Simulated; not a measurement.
# BH₃Cl (doublet): correlated methods under varied settings at distance Cl1–H2 along a hydrogen transfer = 1.458 Å

What do other methods and options give for BH₃Cl (doublet) at this geometry, and how long do they take?

The runs use an electronic-structure code, Gaussian basis; the settings change from run to run.

15 further runs of the same task are left out: 9 for a known fault of the program, 4 that didn't finish, 2 set aside as unsound or not needed.

### Step 1. What is computed

The geometry derives from fragments relaxed apart (PBE0/def2-TZVP) and kept rigid, so it is no stationary point. A hydrogen atom is moved between rigid fragments.

5 atoms, charge 0, spin multiplicity 2.

Atoms are counted from 1 here; the program's logs count them from 0.

Bond lengths: Cl1–H2 1.458 Å, H2–B3 1.305 Å, B3–H4 1.191 Å, B3–H5 1.191 Å. Angles: Cl1–H2–B3 180.0°, H2–B3–H4 115.3°, H2–B3–H5 115.3°, H4–B3–H5 129.4°.

### Step 2. HF/def2-SVP

in.yaml reads:

```yaml
crystal:
  periodic: [false, false, false]
  atoms:
    - {symbol: Cl, position_ang: [-0.769693, 0.000000, 0.000000]}
    - {symbol: H, position_ang: [0.688307, 0.000000, 0.000000]}
    - {symbol: B, position_ang: [1.993307, 0.000000, 0.000000]}
    - {symbol: H, position_ang: [2.502380, 0.000000, 1.077008]}
    - {symbol: H, position_ang: [2.502380, 0.000000, -1.077008]}
basis:
  gaussian: {orbitals: def2-SVP}
magnetization: {spin_polarized: true, initial_magnetization: 1}
hamiltonian: {xc: hf}
output: {orbitals: {seedname: orbitals}}
```

The run is started by

```console
dft run in.yaml --threads 1 --pin off --events-out ev --progress --plain --max-ram 2393MiB
```

The log of the run:

```text
Functional definition: HF
  name "HF"
  cite "Fock, Z. Phys. 61, 126 (1930) doi:10.1007/BF01340294"
  parent pbe
  exchange = exact_x
  correlation = 0
460 factors; integrals over basis functions are off by at most 1.4e-3 eV
mean field evaluation 1: about -13214.0999 eV, gradient 1.1e1 eV
mean field evaluation 2: about -13214.1249 eV, gradient 1.1e1 eV
mean field evaluation 4: about -13215.3044 eV, gradient 1.7e0 eV
mean field evaluation 8: about -13215.3596 eV, gradient 2.7e-1 eV
mean field -13215.36176048 eV, -485.6555870038 hartree, gradient 3.3e-5 eV, S^2 0.771016; 0 other end points of the search recorded, 0 dependent functions left out
reference -13215.36176048 eV, -485.6555870038 hartree; 13, 12 occupied and 34, 35 virtual orbitals, 460 factors
Total energy: -13215.36176048 eV, -485.6555870038 hartree
```

Run time: 0.27 s. Hardware: 1 thread of Arm Neoverse V1, shared host.

From the report: ⟨S²⟩ of the determinant 0.771 (pure doublet: 0.75).

### Step 3. CCSD on ROHF/cc-pVDZ

Edit in.yaml of step 2 so:

```diff
@@ -9,5 +9,4 @@
 basis:
-  gaussian: {orbitals: def2-SVP}
-magnetization: {spin_polarized: true, initial_magnetization: 1}
-hamiltonian: {xc: hf}
-output: {orbitals: {seedname: orbitals}}
+  gaussian: {orbitals: cc-pVDZ}
+magnetization: {spin_polarized: false, initial_magnetization: 1}
+correlation: {method: ccsd, electrons: outside_noble_gas, diis_vectors: 2}
```

The command is unchanged.

The log of the run (excerpt; [...] marks lines left out):

```text
Functional definition: HF
  name "HF"
  cite "Fock, Z. Phys. 61, 126 (1930) doi:10.1007/BF01340294"
  parent pbe
[...]
455 factors; integrals over basis functions are off by at most 1.2e-3 eV
[...]
mean field -13219.85872864 eV, -485.8208475353 hartree, gradient 2.9e-6 eV, S^2 0.750000; 3 other end points of the search recorded, 0 dependent functions left out
determinant -13219.85872864 eV, -485.8208475353 hartree, with singles and doubles -13227.13243495 eV, -486.0881513122 hartree
determinant -13217.35732956 eV, -485.7289228147 hartree, with singles and doubles -13224.94632569 eV, -486.0078132786 hartree
determinant -13217.20442450 eV, -485.7233036574 hartree, with singles and doubles -13224.35006158 eV, -485.9859009766 hartree
determinant -13217.16202777 eV, -485.7217456062 hartree, with singles and doubles -13224.30490145 eV, -485.9842413725 hartree
6 core orbitals not correlated: weight in the atoms' cores, before any rotation towards them, 1.000 or more for the frozen orbitals, at most 0.000 for the correlated occupied ones
reference -13219.85872864 eV, -485.8208475353 hartree; 7, 6 occupied and 34, 35 virtual orbitals, 455 factors
second order -6.23489320 eV of doubles, -0.11667322 eV of singles
cycle   1  -7.27360426 eV  change    1.0e-4 eV  update   4.9e-4
[...]
cycle   7  -7.27360531 eV  change   -2.7e-6 eV  update   3.3e-6
Total energy: -13227.13233394 eV, -486.0881476001 hartree
```

It took 2.6 s on 1 thread of Arm Neoverse V1, shared host.

From the report: correlation -7.2736 eV; T1 0.015; largest double amplitude 0.04.

### Step 4. CCSD on UHF/cc-pVDZ

Edit in.yaml of step 3 so:

```diff
@@ -9,4 +9,7 @@
 basis:
-  gaussian: {orbitals: cc-pVDZ}
-magnetization: {spin_polarized: false, initial_magnetization: 1}
-correlation: {method: ccsd, electrons: outside_noble_gas, diis_vectors: 2}
+  gaussian: {orbitals: cc-pVDZ, point_charges: [{charge: -1.00, position_ang: [6.194, -0.458, 0.677]}]}
+magnetization: {spin_polarized: true, initial_magnetization: 1}
+correlation: {method: ccsd, electrons: outside_noble_gas}
+accuracy: high
+scf: {omitted_lower_state_checks: [cluster_reference]}
+output: {forces: true}
```

Same command.

The log of the run (excerpt; [...] marks lines left out):

```text
Functional definition: HF
  name "HF"
  cite "Fock, Z. Phys. 61, 126 (1930) doi:10.1007/BF01340294"
  parent pbe
[...]
999 factors; integrals over basis functions are off by at most 4.0e-9 eV
[...]
mean field -13220.35471235 eV, -485.8390746005 hartree, gradient 2.0e-8 eV, S^2 0.768956; 0 other end points of the search recorded, 0 dependent functions left out
6 core orbitals not correlated: weight in the atoms' cores, before any rotation towards them, 1.000 or more for the frozen orbitals, at most 0.000 for the correlated occupied ones
reference -13220.35471235 eV, -485.8390746005 hartree; 7, 6 occupied and 34, 35 virtual orbitals, 999 factors
second order -6.07337655 eV of doubles, -0.00000000 eV of singles
cycle   1  -6.80121151 eV  change   -7.3e-1 eV  update   5.8e-2
[...]
cycle  26  -7.05222837 eV  change   2.2e-10 eV  update  9.9e-10
[...]
Total energy: -13227.40694072 eV, -486.0982392129 hartree
Atom 0 at    -0.769693     0.000000     0.000000 Å, force    -2.019421     0.006516    -0.006968 eV/Å
Atom 1 at     0.688307     0.000000     0.000000 Å, force     0.499626    -0.007652    -0.009221 eV/Å
Atom 2 at     1.993307     0.000000     0.000000 Å, force     1.418192    -0.042119     0.076291 eV/Å
Atom 3 at     2.502380     0.000000     1.077008 Å, force     0.118673     0.016336     0.170008 eV/Å
Atom 4 at     2.502380     0.000000    -1.077008 Å, force     0.103080     0.015807    -0.212438 eV/Å
Dipole moment:     0.755067    -0.009031     0.023435 e Å
Checks for a lower state left out: cluster_reference
```

Wall time 11 s (1 thread of Arm Neoverse V1, shared host).

From the report: ⟨S²⟩ of the determinant 0.769 (pure doublet: 0.75); correlation -7.0522 eV; T1 0.011; largest double amplitude 0.04.

### Step 5. The runs in one table

Where basis and cores are those of an earlier UCCSDT(Q)/cc-pVDZ run (-13227.2995 eV), and the state is the same kind, the miss against it is given.

```tsv
level	correlated	functions	energy (eV)	from UCCSDT(Q) (meV)	time
HF/def2-SVP		47	-13215.3618		0.27 s
CCSD on ROHF/cc-pVDZ	outside noble gas	47	-13227.1323	167.2	2.6 s
CCSD on UHF/cc-pVDZ (beside a point charge)	outside noble gas	47	-13227.4069		11 s
```

### Step 6. Summary of results

| quantity | value |
| --- | --- |
| runs | 3 |
| quickest | HF/def2-SVP, 0.27 s |
| slowest | CCSD on UHF/cc-pVDZ (beside a point charge), 11 s |

What this shows: Total energies in different bases, with other cores or another treatment of relativity can't be set against each other. CCSD on UHF/cc-pVDZ (beside a point charge) took 39 times as long as HF/def2-SVP; the jobs differ in more than the method.
